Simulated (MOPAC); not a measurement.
MOPAC input (PM3):

```
PM3 FORCE THERMO(298,298) PRECISE LET GEO-OK AUX(PRECISION=9) THREADS=1
CHN

C    -0.00000000 1   -0.00000000 1   -0.50079632 1
N     0.00000000 1    0.00000000 1    0.65488146 1
H     0.00000000 1    0.00000000 1   -1.57101426 1
```

Output:

```
 *******************************************************************************
 **                                                                           **
 **                              MOPAC v23.2.5                                **
 **                                                                           **
 *******************************************************************************
 ** MOPAC's Digital Object Identifier: https://doi.org/10.5281/zenodo.6511958 **
 **                                                                           **
 ** Please cite the open-source release paper for use of this MOPAC version:  **
 ** J. E. Moussa and J. J. P. Stewart (2026)                                  **
 ** MOPAC: An open-source semiempirical molecular orbital program             **
 ** J. Open Source Softw., 11(119), 8025, https://doi.org/10.21105/joss.08025 **
 *******************************************************************************

                              PM3 CALCULATION RESULTS

 *******************************************************************************
 *  PM3        - The PM3 Hamiltonian to be used
 *  GEO-OK     - OVERRIDE INTERATOMIC DISTANCE AND OTHER SAFETY CHECKS
 *  LET        - OVERRIDE SOME SAFETY CHECKS
 *  PRECISE    - TIGHTER CRITERIA TO BE USED
 *  FORCE      - FORCE CALCULATION SPECIFIED
 *  AUX        - OUTPUT AUXILIARY INFORMATION
 *  THERMO     - THERMODYNAMIC QUANTITIES TO BE CALCULATED
 *******************************************************************************
PM3 FORCE THERMO(298,298) PRECISE LET GEO-OK AUX(PRECISION=9) THREADS=1
 CHN

   ATOM   CHEMICAL          X               Y               Z
  NUMBER   SYMBOL      (ANGSTROMS)     (ANGSTROMS)     (ANGSTROMS)

     1       C         -0.00000000  *  -0.00000000  *  -0.50079632  *
     2       N          0.00000000  *   0.00000000  *   0.65488146  *
     3       H          0.00000000  *   0.00000000  *  -1.57101426  *

          CARTESIAN COORDINATES

    NO.       ATOM           X           Y           Z

     1         C         -0.0000     -0.0000     -0.5008
     2         N          0.0000      0.0000      0.6549
     3         H          0.0000      0.0000     -1.5710

  H: (PM3): J. J. P. STEWART, J. COMP. CHEM. 10, 209 (1989).
  C: (PM3): J. J. P. STEWART, J. COMP. CHEM. 10, 209 (1989).
  N: (PM3): J. J. P. STEWART, J. COMP. CHEM. 10, 209 (1989).

           Empirical Formula: C H N  =     3 atoms

      MOLECULAR POINT GROUP   :   C*v

      RHF CALCULATION, NO. OF DOUBLY OCCUPIED LEVELS = 5

          HEAT OF FORMATION =      32.935934 KCALS/MOLE

          CARTESIAN COORDINATE DERIVATIVES

   NUMBER  ATOM         X            Y            Z

     1       C     -0.020230     0.000000     0.000000
     2       N      0.015341     0.000000     0.000000
     3       H      0.004889     0.000000     0.000000

 DIPOLE           X         Y         Z       TOTAL
 POINT-CHG.    -1.538     0.000    -0.000     1.538
 HYBRID        -1.158    -0.000    -0.000     1.158
 SUM           -2.696    -0.000    -0.000     2.696

          GRADIENT NORM =   0.02585

          MOLECULAR WEIGHT =   27.03

          ROTATIONAL CONSTANTS IN CM(-1)

          A =    0.00000000   B =    1.47676309   C =    1.47676309

           PRINCIPAL MOMENTS OF INERTIA IN UNITS OF 10**(-40)*GRAM-CM**2

          A =        0.0000   B =       18.9555   C =       18.9555

          ORIENTATION OF MOLECULE IN FORCE CALCULATION

    NO.       ATOM         X         Y         Z

     1          C      -0.5590   -0.0000    0.0000
     2          N       0.5966   -0.0000    0.0000
     3          H      -1.6293    0.0000   -0.0000

    FIRST DERIVATIVES WILL BE USED IN THE CALCULATION OF SECOND DERIVATIVES

    FOR POINT-GROUP C*v  THERE ARE  84 UNIQUE SYMMETRY FUNCTIONS.

(To convert to Hartree/Bohr^2, multiply by (10^(-21) x N x a0^2)/(4.184 x 627.51) =  0.0642)

           FORCE MATRIX IN MILLIDYNES/ANGSTROM

                  C  1       N  2       H  3
 ------------------------------------------
     C    1  27.110413
     N    2  21.462092  21.570033
     H    3   5.678593   0.431769   5.749325

          HEAT OF FORMATION =      32.935934 KCALS/MOLE

          ZERO POINT ENERGY      10.427 KCAL/MOL

           NORMAL COORDINATE ANALYSIS (Total motion = 1 Angstrom)

   Root No.       1         2         3         4

                 1 Pi      1 Pi      1 Sig     2 Sig

                 855.9     855.9    2285.2    3296.5

   x  C    1    0.0000    0.0000   -0.2442   -0.1107
   y  C    1   -0.1316    0.0002   -0.0000   -0.0000
   z  C    1   -0.0002   -0.1316   -0.0000    0.0000
   x  N    2   -0.0000   -0.0000    0.2461    0.0334
   y  N    2    0.0543   -0.0001    0.0000    0.0000
   z  N    2    0.0001    0.0543    0.0000   -0.0000
   x  H    3   -0.0000   -0.0000   -0.5098    0.8559
   y  H    3    0.8142   -0.0012    0.0000    0.0000
   z  H    3    0.0012    0.8142   -0.0000    0.0000

           MASS-WEIGHTED COORDINATE ANALYSIS (NORMAL COORDINATES)

   Root No.       1         2         3         4

                 1 Pi      1 Pi      1 Sig     2 Sig

                 855.9     855.9    2285.2    3296.5

   x  C    1    0.0000    0.0000   -0.6262   -0.4043
   y  C    1   -0.4762    0.0007   -0.0000   -0.0000
   z  C    1   -0.0007   -0.4762   -0.0000    0.0000
   x  N    2   -0.0000   -0.0000    0.6815    0.1316
   y  N    2    0.2120   -0.0003    0.0000    0.0000
   z  N    2    0.0003    0.2120    0.0000   -0.0000
   x  H    3   -0.0000   -0.0000   -0.3787    0.9051
   y  H    3    0.8534   -0.0013    0.0000    0.0000
   z  H    3    0.0013    0.8534   -0.0000    0.0000

          DESCRIPTION OF VIBRATIONS

 VIBRATION          2    1Pi         ATOM PAIR     ENERGY CONTRIBUTION    RADIAL
 FREQUENCY           855.93         C 1 -- H 3         +92.5% ( 95.5%)      0.0%
 TRANSITION DIPOLE   0.6278         C 1 -- N 2          +7.5% ( 27.2%)      0.0%
 TRAVEL (Ang.)       0.2583
 REDUCED MASS        1.1804
 EFFECTIVE MASS      2.8394
 FORCE CONSTANT      0.5095

 VIBRATION          3    1Sig        ATOM PAIR     ENERGY CONTRIBUTION    RADIAL
 FREQUENCY          2285.19         C 1 -- N 2         +76.3% ( 98.9%)    100.0%
 TRANSITION DIPOLE   0.9566         C 1 -- H 3         +23.7% ( 55.1%)    100.0%
 TRAVEL (Ang.)       0.0777
 REDUCED MASS        4.8887
 EFFECTIVE MASS     12.0755
 FORCE CONSTANT     15.0413

 VIBRATION          4    2Sig        ATOM PAIR     ENERGY CONTRIBUTION    RADIAL
 FREQUENCY          3296.52         C 1 -- H 3         +91.6% ( 98.5%)    100.0%
 TRANSITION DIPOLE   0.9125         C 1 -- N 2          +8.4% ( 29.9%)    100.0%
 TRAVEL (Ang.)       0.1429
 REDUCED MASS        1.0015
 EFFECTIVE MASS      2.4758
 FORCE CONSTANT      6.4123

      SYMMETRY NUMBER FOR POINT-GROUP C*v =  1

          SYSTEM IS A GROUND STATE

 CHN

          MOLECULE IS LINEAR

          THERE ARE  4 GENUINE VIBRATIONS IN THIS SYSTEM
          THIS THERMODYNAMICS CALCULATION IS LIMITED TO
          MOLECULES WHICH HAVE NO INTERNAL ROTATIONS

                    CALCULATED THERMODYNAMIC PROPERTIES
                                          *
   TEMP. (K)   PARTITION FUNCTION   H.O.F.    ENTHALPY  HEAT CAPACITY ENTROPY
                                   KCAL/MOL   CAL/MOLE    CAL/K/MOL  CAL/K/MOL

 298.00  VIB.     0.1033D+01                    79.9065     1.1286     0.3325
         ROT.     0.1403D+03                   592.1869     1.9872    11.8108
         INT.     0.1449D+03                   672.0933     3.1158    12.1433
         TRA.     0.1358D+27                  1480.4672     4.9680    35.8157
         TOT.                       32.936    2152.5605     8.0838    47.9590

   *: NOTE: HEATS OF FORMATION ARE RELATIVE TO THE
            ELEMENTS IN THEIR STANDARD STATE AT 298K
              (=  Standard Enthalpy of Formation).

            Hvib:  Zero-point energy is not included.
                   frequencies of less than zero cm-1 are not included.
            Htra = (3/2)RT + pV = (5/2)RT

            Heat capacity is Cp, not Cv

          For more information, see: HTTP://OpenMOPAC.net/Manual/thermochemistry.html

           FORCE CONSTANT IN CARTESIAN COORDINATES (Millidynes/A)

    ATOM   CHEMICAL       X               Y               Z
   NUMBER   SYMBOL  FORCE CONSTANT  FORCE CONSTANT  FORCE CONSTANT

      1       C       27.059844        1.174964        1.174964
      2       N       21.566352        0.271178        0.271178
      3       H        5.731732        0.316870        0.316870

 **********************
 *                    *
 * JOB ENDED NORMALLY *
 *                    *
 **********************

 == MOPAC DONE ==
```
